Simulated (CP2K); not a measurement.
**PH3 (phosphine): r2SCAN/TZV2P-MOLOPT-SCAN-GTH (core potential)**

What is the energy change on altering one bond length of PH3 (phosphine) at r2SCAN/TZV2P-MOLOPT-SCAN-GTH (core potential)? 

The calculation is run with CP2K 2026.2.

1 further run of the same task is left out (set aside as unsound or not needed).

**What was measured.**

From NIST CCCBDB, for the gas: dipole moment 0.58 D.

The results are compared with them further down.

### Step 1. The molecule

PH3: 4 atoms, total charge 0, spin state singlet. As SMILES, `P`. Geometry: relaxed at PBE0-D4/def2-TZVP.

Bond lengths: P1–H2 1.420 Å, P1–H3 1.420 Å, P1–H4 1.420 Å. Angles: H2–P1–H3 93.1°, H2–P1–H4 93.1°, H3–P1–H4 93.1°.

### Step 2. The energy at r2SCAN/TZV2P-MOLOPT-SCAN-GTH (core potential)

Contents of molecule.xyz:

```xyz
4

P      0.346000    -0.326500    -0.332800
H      0.630900    -0.034000     1.027000
H     -1.005500    -0.663000    -0.057200
H      0.028700     1.023500    -0.636900
```

Contents of molecule.inp:

```
&FORCE_EVAL
  METHOD QS
  &DFT
    BASIS_SET_FILE_NAME BASIS_MOLOPT_UZH
    POTENTIAL_FILE_NAME POTENTIAL_UZH
    &QS
      METHOD GPW
      EPS_DEFAULT 1.0E-10
    &END QS
    &MGRID
      CUTOFF 550
      REL_CUTOFF 50
      NGRIDS 4
    &END MGRID
    &POISSON
      PERIODIC NONE
      POISSON_SOLVER MULTIPOLE
    &END POISSON
    &SCF
      SCF_GUESS ATOMIC
      EPS_SCF 1.0E-06
      MAX_SCF 30
      &OT
        MINIMIZER DIIS
        PRECONDITIONER FULL_ALL
      &END OT
      &OUTER_SCF
        EPS_SCF 1.0E-06
        MAX_SCF 10
      &END OUTER_SCF
    &END SCF
    &XC
      &XC_FUNCTIONAL
        &MGGA_X_R2SCAN
        &END MGGA_X_R2SCAN
        &MGGA_C_R2SCAN
        &END MGGA_C_R2SCAN
      &END XC_FUNCTIONAL
    &END XC
    &PRINT
      &MOMENTS
        PERIODIC F
        REFERENCE COM
        MAX_MOMENT 1
      &END MOMENTS
      &MO_CUBES
        NLUMO 5
        NHOMO -1
        WRITE_CUBE F
      &END MO_CUBES
      &HIRSHFELD OFF
      &END HIRSHFELD
    &END PRINT
  &END DFT
  &SUBSYS
    &CELL
      ABC 8.6 8.7 8.7
      PERIODIC NONE
    &END CELL
    &TOPOLOGY
      COORD_FILE_NAME molecule.xyz
      COORD_FILE_FORMAT XYZ
      &CENTER_COORDINATES
      &END CENTER_COORDINATES
    &END TOPOLOGY
    &KIND P
      BASIS_SET TZV2P-MOLOPT-SCAN-GTH-q5
      POTENTIAL GTH-SCAN-q5
    &END KIND
    &KIND H
      BASIS_SET TZV2P-MOLOPT-SCAN-GTH-q1
      POTENTIAL GTH-SCAN-q1
    &END KIND
  &END SUBSYS
&END FORCE_EVAL

&GLOBAL
  PROJECT molecule
  RUN_TYPE ENERGY
  PRINT_LEVEL MEDIUM
&END GLOBAL
```

Command:

```bash
$ OMP_NUM_THREADS=1 cp2k.psmp -i molecule.inp > molecule.out 2>&1
```

What it wrote, shortened:

```text
CP2K| version string:                                       CP2K version 2026.2
[...]
 GLOBAL| Method name                                                        CP2K
[...]
 GLOBAL| Run type                                                         ENERGY
[...]
 DFT| Spin restricted Kohn-Sham (RKS) calculation                            RKS
 DFT| Multiplicity                                                             1
[...]
 DFT| Charge                                                                   0
[...]
 FUNCTIONAL| MGGA_X_R2SCAN:
[...]
 FUNCTIONAL| MGGA_C_R2SCAN:
[...]
 QS| Method:                                                                 GPW
[...]
 QS| Density cutoff [a.u.]:                                                275.0
[...]
 QS| Relative density cutoff [a.u.]:                                        25.0
[...]
                             - Atoms:                                          4
[...]
                             - Spherical basis functions:                     71
[...]
 Number of electrons:                                                          8
[...]
     1 OT DIIS     0.15E+00    1.4     0.17043434        -7.8323809682 -7.83E+00
[...]
    14 OT DIIS     0.15E+00    1.6     0.00000043        -8.3434975414 -2.34E-11
  *** SCF run converged in    14 steps ***
[...]
  Overlap energy of the core charge distribution:               0.00000009848629
  Self energy of the core charge distribution:                -20.54743193010438
  Core Hamiltonian energy:                                      4.97198042517621
  Hartree energy:                                               9.93763197375213
  Exchange-correlation energy:                                 -2.70567810869135
  Total energy:                                                -8.34349754138109
[...]
                     Mulliken Population Analysis
 #  Atom  Element  Kind  Atomic population                           Net charge
       1     P        1          4.990895                              0.009105
       2     H        2          1.003030                             -0.003030
       3     H        2          1.003018                             -0.003018
       4     H        2          1.003058                             -0.003058
 # Total charge                              8.000000                 -0.000000
[...]
  Dipole moment [Debye]
    X= -0.4150537E+00 Y=  0.3905327E+00 Z=  0.3981046E+00  Total=      0.6951781
[...]
 WARNING : did not converge in ot_eigensolver
 number of iterations          299  exceeded maximum
 current gradient / target gradient   4.0496628263798340E-005  /    1.0000000000000001E-005
[...]
 HOMO - LUMO gap [eV] :    7.282561
 ENERGY| Total FORCE_EVAL ( QS ) energy [hartree]             -8.343497541381094
[...]
```

Wall time 24 s (1 thread of Arm Neoverse V2, shared host); peak memory 0.86 GiB.

### Step 3. The distorted shape

Contents of run.inp:

```
&GLOBAL
  PROJECT_NAME run
  RUN_TYPE ENERGY
  PRINT_LEVEL MEDIUM
&END
&FORCE_EVAL
  METHOD QS
  &DFT
    BASIS_SET_FILE_NAME BASIS_MOLOPT_UZH
    POTENTIAL_FILE_NAME POTENTIAL_UZH
    &QS
      METHOD GPW
      EPS_DEFAULT 1.0E-10
    &END
    &MGRID
      CUTOFF 550
      REL_CUTOFF 50
      NGRIDS 4
    &END
    &POISSON
      PERIODIC NONE
      POISSON_SOLVER MULTIPOLE
    &END
    &SCF
      SCF_GUESS ATOMIC
      EPS_SCF 1.0E-06
      MAX_SCF 100
      ADDED_MOS 5
      &DIAGONALIZATION
        ALGORITHM STANDARD
      &END
      &MIXING
        METHOD DIRECT_P_MIXING
        ALPHA 0.4
      &END
    &END
    &XC
      &XC_FUNCTIONAL
        &MGGA_X_R2SCAN
        &END
        &MGGA_C_R2SCAN
        &END
      &END
    &END
    &PRINT
      &MOMENTS
        PERIODIC F
        REFERENCE COM
        MAX_MOMENT 1
      &END
      &MO ON
        ENERGIES T
        OCCUPATION_NUMBERS T
        NDIGITS 6
        &EACH
          QS_SCF 0
        &END
        ADD_LAST NUMERIC
      &END
      &HIRSHFELD OFF
      &END
    &END
  &END
  &SUBSYS
    &CELL
      ABC 8.6 9.4 8.8
      PERIODIC NONE
    &END
    &COORD
      P      4.833300     3.855754     3.948174
      H      5.118200     4.148254     5.307974
      H      3.481800     3.519254     4.223774
      H      4.357352     5.880747     3.492026
    &END
    &KIND P
      BASIS_SET TZV2P-MOLOPT-SCAN-GTH-q5
      POTENTIAL GTH-SCAN-q5
    &END
    &KIND H
      BASIS_SET TZV2P-MOLOPT-SCAN-GTH-q1
      POTENTIAL GTH-SCAN-q1
    &END
  &END
&END
```

Command:

```bash
$ OMP_NUM_THREADS=1 cp2k.psmp run.inp > run.out
```

What it wrote, shortened:

```text
CP2K| version string:                                       CP2K version 2026.2
[...]
 GLOBAL| Method name                                                        CP2K
[...]
 GLOBAL| Run type                                                         ENERGY
[...]
 DFT| Spin restricted Kohn-Sham (RKS) calculation                            RKS
 DFT| Multiplicity                                                             1
[...]
 DFT| Charge                                                                   0
[...]
 FUNCTIONAL| MGGA_X_R2SCAN:
[...]
 FUNCTIONAL| MGGA_C_R2SCAN:
[...]
 QS| Method:                                                                 GPW
[...]
 QS| Density cutoff [a.u.]:                                                275.0
[...]
 QS| Relative density cutoff [a.u.]:                                        25.0
[...]
                             - Atoms:                                          4
[...]
                             - Spherical basis functions:                     71
[...]
 Number of electrons:                                                          8
[...]
     1 P_Mix/Diag. 0.40E+00    1.6     0.81313043        -7.9972164814 -8.00E+00
[...]
    13 DIIS/Diag.  0.77E-06    1.9     0.00000067        -8.2692857393 -6.90E-12
  *** SCF run converged in    13 steps ***
[...]
  Overlap energy of the core charge distribution:               0.00000006563851
  Self energy of the core charge distribution:                -20.54743193010438
  Core Hamiltonian energy:                                      4.73830012871769
  Hartree energy:                                              10.12752082626234
  Exchange-correlation energy:                                 -2.58767482984348
  Total energy:                                                -8.26928573932932
[...]
                     Mulliken Population Analysis
 #  Atom  Element  Kind  Atomic population                           Net charge
       1     P        1          5.080033                             -0.080033
       2     H        2          0.993643                              0.006357
       3     H        2          0.993628                              0.006372
       4     H        2          0.932696                              0.067304
 # Total charge                              8.000000                 -0.000000
[...]
 ENERGY| Total FORCE_EVAL ( QS ) energy [hartree]             -8.269285739329318
[...]
```

Run time: 26 s. Hardware: 1 thread of Arm Neoverse V2, shared host; peak memory 0.92 GiB.

### Step 4. Results

Level: r2SCAN/TZV2P-MOLOPT-SCAN-GTH (core potential).

| quantity | value |
| --- | --- |
| first shape: total energy | -8.34350 Eh |
| first shape: dipole moment | 0.70 D |
| first shape: HOMO energy | -6.93 eV |
| first shape: LUMO energy | 0.36 eV |
| first shape: HOMO–LUMO gap | 7.28 eV |
| distorted shape: total energy | -8.26929 Eh |
| distorted shape: dipole moment | 0.76 D |
| distorted shape: HOMO energy | -7.03 eV |
| distorted shape: LUMO energy | -2.86 eV |
| distorted shape: HOMO–LUMO gap | 4.18 eV |
| energy change with the P1–H4 bond stretched from 1.420 to 2.130 Å | 2.019 eV |

With the P1–H4 bond stretched from 1.420 to 2.130 Å the energy rises by 2.02 eV (195 kJ/mol). The first shape isn't relaxed at this level, so the change isn't measured from a minimum. Experiment gives 0.58 D for the dipole moment (NIST CCCBDB), so the computed value is 0.12 D (20 %) too high.
